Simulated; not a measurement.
**AlH6PSi: a spread of methods and bases**

Aim: run AlH6PSi under a spread of inputs, and see what each costs and gives.

The runs use an electronic-structure code, Gaussian basis; the settings change from run to run.

1 further run of the same task is left out (it didn't finish).

## 1. The molecule

The structure was relaxed beforehand with PBE0-D4 in a triple-zeta def2 set.

SMILES `[SiH3][AlH][PH2]`, 9 atoms, charge 0, spin multiplicity 1.

Atoms are counted from 1 here; the program's logs count them from 0.

Bond lengths: Si1–Al2 2.455 Å, Si1–H4 1.490 Å, Si1–H5 1.493 Å, Si1–H6 1.492 Å, Al2–P3 2.323 Å, Al2–H7 1.589 Å, P3–H8 1.420 Å, P3–H9 1.420 Å. Angles: Al2–Si1–H4 112.3°, Al2–Si1–H5 110.2°, Al2–Si1–H6 111.9°, H4–Si1–H5 107.4°, H4–Si1–H6 107.8°, H5–Si1–H6 107.1°, Si1–Al2–P3 120.1°, Si1–Al2–H7 121.5°, P3–Al2–H7 118.2°, Al2–P3–H8 94.5°, Al2–P3–H9 94.4°, H8–P3–H9 95.3°.

## 2. B2PLYP/cc-pVDZ

Options: charge +1, multiplicity 2.

in.yaml

```yaml
crystal:
  periodic: [false, false, false]
  atoms:
    - {symbol: Si, position_ang: [-1.045884, 1.011835, -0.997288]}
    - {symbol: Al, position_ang: [0.858216, 0.277323, 0.366903]}
    - {symbol: P, position_ang: [0.630553, -1.530253, 1.808718]}
    - {symbol: H, position_ang: [-2.284139, 0.236499, -0.703512]}
    - {symbol: H, position_ang: [-0.740626, 0.831793, -2.447286]}
    - {symbol: H, position_ang: [-1.353948, 2.456425, -0.790148]}
    - {symbol: H, position_ang: [2.231160, 1.077665, 0.377506]}
    - {symbol: H, position_ang: [-0.102125, -2.318562, 0.882733]}
    - {symbol: H, position_ang: [1.895290, -2.088925, 1.485273]}
basis:
  gaussian: {orbitals: cc-pVDZ}
total_charge: 1
magnetization: {spin_polarized: true, initial_magnetization: 1}
hamiltonian: {xc: {name: B2PLYP}}
output: {forces: true}
```

The run is started by

```
$ dft run in.yaml --threads 2 --pin off --events-out ev --progress --plain --max-ram 4352MiB
```

The program printed, shortened:

```text
Functional definition: B2PLYP
  name "B2PLYP"
  cite "Grimme, J. Chem. Phys. 124, 034108 (2006) doi:10.1063/1.2148954"
  cite "Becke, Phys. Rev. A 38, 3098 (1988) doi:10.1103/PhysRevA.38.3098"
  cite "Lee, Yang & Parr, Phys. Rev. B 37, 785 (1988) doi:10.1103/PhysRevB.37.785"
[...]
815 factors; integrals over basis functions are off by at most 1.1e-3 eV
[...]
mean field -23838.46156137 eV, -876.0473040908 hartree, gradient 5.2e-6 eV, S^2 0.774476; 2 other end points of the search recorded, 0 dependent functions left out
15 core orbitals not correlated: weight in the atoms' cores, before any rotation towards them, 1.000 or more for the frozen orbitals, at most 0.000 for the correlated occupied ones
reference -23838.46174346 eV, -876.0473107825 hartree; 9, 8 occupied and 60, 61 virtual orbitals, 815 factors
second order -9.31500878 eV of doubles, -0.00000000 eV of singles
[...]
Total energy: -23840.97679583 eV, -876.1397372523 hartree
Atom 0 at    -1.045884     1.011835    -0.997288 Å, force    -1.687803     0.044799    -1.032068 eV/Å
Atom 1 at     0.858216     0.277323     0.366903 Å, force     1.176792     1.565105    -0.196903 eV/Å
Atom 2 at     0.630553    -1.530253     1.808718 Å, force    -0.301553    -0.567490     0.087492 eV/Å
Atom 3 at    -2.284139     0.236499    -0.703512 Å, force     0.170097    -0.141481     0.210266 eV/Å
Atom 4 at    -0.740626     0.831793    -2.447286 Å, force     0.421600    -0.175562     0.133670 eV/Å
Atom 5 at    -1.353948     2.456425    -0.790148 Å, force     0.428595     0.042654     0.407545 eV/Å
Atom 6 at     2.231160     1.077665     0.377506 Å, force    -0.143285    -0.232074     0.091652 eV/Å
Atom 7 at    -0.102125    -2.318562     0.882733 Å, force    -0.257806    -0.381887     0.260070 eV/Å
Atom 8 at     1.895290    -2.088925     1.485273 Å, force     0.193363    -0.154066     0.038276 eV/Å
Dipole moment:     0.192761    -0.357520     0.197299 e Å
```

It took 9.5 s on 2 threads of Arm Neoverse V1, shared host; peak memory 0.39 GiB.

Largest force 1.979 eV/Å, ⟨S²⟩ 0.774.

## 3. LC-wPBE/pcseg-2

Set apart from the defaults: atoms shaken by 0.03 Å, the search for lower states set to light.

in.yaml

```yaml
crystal:
  periodic: [false, false, false]
  atoms:
    - {symbol: Si, position_ang: [-1.075560, 0.963463, -0.968174]}
    - {symbol: Al, position_ang: [0.900862, 0.288038, 0.369677]}
    - {symbol: P, position_ang: [0.624189, -1.525256, 1.812200]}
    - {symbol: H, position_ang: [-2.257709, 0.263074, -0.695107]}
    - {symbol: H, position_ang: [-0.691624, 0.852928, -2.461278]}
    - {symbol: H, position_ang: [-1.342153, 2.468231, -0.793499]}
    - {symbol: H, position_ang: [2.189048, 1.093615, 0.383075]}
    - {symbol: H, position_ang: [-0.108961, -2.249674, 0.830862]}
    - {symbol: H, position_ang: [1.887109, -2.063460, 1.495064]}
basis:
  gaussian: {orbitals: pcseg-2}
hamiltonian: {xc: {name: LC-wPBE}}
scf: {lower_state_search: light}
```

Same command.

The program printed, shortened:

```text
Functional definition: LC-wPBE
  name "LC-wPBE"
  cite "Vydrov & Scuseria, J. Chem. Phys. 125, 234109 (2006) doi:10.1063/1.2409292"
  cite "Heyd & Scuseria, J. Chem. Phys. 120, 7274 (2004) doi:10.1063/1.1668634"
  cite "Ernzerhof & Perdew, J. Chem. Phys. 109, 3313 (1998) doi:10.1063/1.476928"
  cite "Perdew, Burke & Ernzerhof, Phys. Rev. Lett. 77, 3865 (1996) doi:10.1103/PhysRevLett.77.3865"
  parent pbe
[...]
1094 factors; their error is unknown
348 factors; integrals over basis functions are off by at most 5.4e-5 eV
[...]
mean field -23854.32677995 eV, -876.6303401198 hartree, gradient 2.5e-5 eV, S^2 0.000000; 0 other end points of the search recorded, 0 dependent functions left out
reference -23854.32677996 eV, -876.6303401201 hartree; 24, 24 occupied and 162, 162 virtual orbitals, 1094 factors
Total energy: -23854.32677996 eV, -876.6303401201 hartree
```

Wall time 2.7 s (2 threads of Arm Neoverse V1, shared host); peak memory 0.39 GiB.

## 4. PBEsol/aug-cc-pVDZ

Options: charge -1, multiplicity 2, restricted open-shell orbitals, D3(BJ) dispersion.

in.yaml

```yaml
crystal:
  periodic: [false, false, false]
  atoms:
    - {symbol: Si, position_ang: [-1.045884, 1.011835, -0.997288]}
    - {symbol: Al, position_ang: [0.858216, 0.277323, 0.366903]}
    - {symbol: P, position_ang: [0.630553, -1.530253, 1.808718]}
    - {symbol: H, position_ang: [-2.284139, 0.236499, -0.703512]}
    - {symbol: H, position_ang: [-0.740626, 0.831793, -2.447286]}
    - {symbol: H, position_ang: [-1.353948, 2.456425, -0.790148]}
    - {symbol: H, position_ang: [2.231160, 1.077665, 0.377506]}
    - {symbol: H, position_ang: [-0.102125, -2.318562, 0.882733]}
    - {symbol: H, position_ang: [1.895290, -2.088925, 1.485273]}
basis:
  gaussian: {orbitals: aug-cc-pVDZ}
total_charge: -1
magnetization: {spin_polarized: false, initial_magnetization: 1}
hamiltonian: {xc: {name: PBEsol}, dispersion: d3bj}
```

The command is unchanged.

The program printed:

```text
Functional definition: PBEsol
  name "PBEsol"
  cite "Perdew et al., Phys. Rev. Lett. 100, 136406 (2008) doi:10.1103/PhysRevLett.100.136406"
  cite "Perdew, Burke & Ernzerhof, Phys. Rev. Lett. 77, 3865 (1996) doi:10.1103/PhysRevLett.77.3865"
  parent pbesol
  exchange = pbesol_x
  correlation = pbesol_c
1369 factors; their error is unknown
mean field evaluation 1: about -23802.4913 eV, gradient 1.8e1 eV
mean field evaluation 2: about -23801.0749 eV, gradient 1.9e1 eV
mean field evaluation 4: about -23804.1344 eV, gradient 2.8e0 eV
mean field evaluation 8: about -23804.1875 eV, gradient 2.3e-1 eV
mean field evaluation 16: about -23804.1296 eV, gradient 2.6e-4 eV
mean field evaluation 32: about -23803.5467 eV, gradient 4.9e0 eV
mean field evaluation 64: about -23802.8431 eV, gradient 1.8e0 eV
mean field -23804.12955085 eV, -874.7856259752 hartree, gradient 2.7e-5 eV, S^2 0.750000; 10 other end points of the search recorded, 0 dependent functions left out
reference -23804.12964981 eV, -874.7856296118 hartree; 25, 24 occupied and 110, 111 virtual orbitals, 1369 factors
Total energy: -23804.21759802 eV, -874.7888616491 hartree
```

Wall time 12 s (2 threads of Arm Neoverse V1, shared host); peak memory 0.39 GiB.

## 5. BLYP/cc-pVDZ

Set apart from the defaults: high accuracy.

in.yaml: that of step 4 with these lines changed.

```diff
@@ -13,5 +13,5 @@
 basis:
-  gaussian: {orbitals: aug-cc-pVDZ}
-total_charge: -1
-magnetization: {spin_polarized: false, initial_magnetization: 1}
-hamiltonian: {xc: {name: PBEsol}, dispersion: d3bj}
+  gaussian: {orbitals: cc-pVDZ}
+hamiltonian: {xc: {name: BLYP}}
+accuracy: high
+output: {forces: true}
```

The command is unchanged.

The program printed, shortened:

```text
Functional definition: BLYP
  name "BLYP"
  cite "Becke, Phys. Rev. A 38, 3098 (1988) doi:10.1103/PhysRevA.38.3098"
  cite "Lee, Yang & Parr, Phys. Rev. B 37, 785 (1988) doi:10.1103/PhysRevB.37.785"
[...]
1987 factors; integrals over basis functions are off by at most 3.9e-9 eV
[...]
mean field -23859.87831959 eV, -876.8343554384 hartree, gradient 6.5e-8 eV, S^2 0.000000; 0 other end points of the search recorded, 0 dependent functions left out
[...]
reference -23859.87838387 eV, -876.8343578007 hartree; 24, 24 occupied and 60, 60 virtual orbitals, 1987 factors
Total energy: -23859.87838387 eV, -876.8343578007 hartree
Atom 0 at    -1.045884     1.011835    -0.997288 Å, force     0.122219    -0.023041     0.111028 eV/Å
Atom 1 at     0.858216     0.277323     0.366903 Å, force     0.029475     0.152753    -0.164511 eV/Å
Atom 2 at     0.630553    -1.530253     1.808718 Å, force    -0.197084     0.144598     0.666215 eV/Å
Atom 3 at    -2.284139     0.236499    -0.703512 Å, force    -0.279521    -0.160332     0.049976 eV/Å
Atom 4 at    -0.740626     0.831793    -2.447286 Å, force     0.057240    -0.031852    -0.320874 eV/Å
Atom 5 at    -1.353948     2.456425    -0.790148 Å, force    -0.082460     0.319704     0.026098 eV/Å
Atom 6 at     2.231160     1.077665     0.377506 Å, force     0.166877     0.110309     0.014320 eV/Å
Atom 7 at    -0.102125    -2.318562     0.882733 Å, force    -0.261413    -0.295711    -0.294608 eV/Å
Atom 8 at     1.895290    -2.088925     1.485273 Å, force     0.444667    -0.216428    -0.087643 eV/Å
Dipole moment:     0.078121    -0.079623    -0.067887 e Å
```

Run time: 5.5 s. Hardware: 2 threads of Arm Neoverse V1, shared host; peak memory 0.39 GiB.

Largest force 0.710 eV/Å, dipole 0.63 D.

## 6. wPBEh/def2-mTZVP

This run has charge -1, multiplicity 2, coordinates scaled by 1.05, relativity set to scalar.

in.yaml

```yaml
crystal:
  periodic: [false, false, false]
  atoms:
    - {symbol: Si, position_ang: [-1.098178, 1.062426, -1.047153]}
    - {symbol: Al, position_ang: [0.901127, 0.291189, 0.385248]}
    - {symbol: P, position_ang: [0.662081, -1.606765, 1.899154]}
    - {symbol: H, position_ang: [-2.398346, 0.248324, -0.738688]}
    - {symbol: H, position_ang: [-0.777658, 0.873383, -2.569650]}
    - {symbol: H, position_ang: [-1.421645, 2.579246, -0.829656]}
    - {symbol: H, position_ang: [2.342718, 1.131548, 0.396382]}
    - {symbol: H, position_ang: [-0.107231, -2.434490, 0.926870]}
    - {symbol: H, position_ang: [1.990055, -2.193371, 1.559537]}
basis:
  gaussian: {orbitals: def2-mTZVP}
total_charge: -1
magnetization: {spin_polarized: true, initial_magnetization: 1}
hamiltonian: {xc: {name: wPBEh}, pseudopotentials: {relativity: scalar}}
```

Launched as before.

The program printed, shortened:

```text
Functional definition: wPBEh
  name "wPBEh"
  cite "Heyd, Scuseria & Ernzerhof, J. Chem. Phys. 118, 8207 (2003) doi:10.1063/1.1564060"
  cite "Krukau, Vydrov, Izmaylov & Scuseria, J. Chem. Phys. 125, 224106 (2006) doi:10.1063/1.2404663"
  cite "Heyd & Scuseria, J. Chem. Phys. 120, 7274 (2004) doi:10.1063/1.1668634"
  cite "Ernzerhof & Perdew, J. Chem. Phys. 109, 3313 (1998) doi:10.1063/1.476928"
  cite "Perdew, Burke & Ernzerhof, Phys. Rev. Lett. 77, 3865 (1996) doi:10.1103/PhysRevLett.77.3865"
  parent pbe
[...]
767 factors; integrals over basis functions are off by at most 6.8e-4 eV
132 factors; integrals over basis functions are off by at most 6.0e-7 eV
[...]
mean field -23897.84881003 eV, -878.2297452247 hartree, gradient 3.4e-5 eV, S^2 0.756448; 0 other end points of the search recorded, 0 dependent functions left out
reference -23897.84885917 eV, -878.2297470309 hartree; 25, 24 occupied and 59, 60 virtual orbitals, 767 factors
Total energy: -23897.84885917 eV, -878.2297470309 hartree
Relativity: scalar
```

Wall time 2.6 s (2 threads of Arm Neoverse V1, shared host); peak memory 0.39 GiB.

⟨S²⟩ 0.756.

(Part 1 of 2 ends here.)
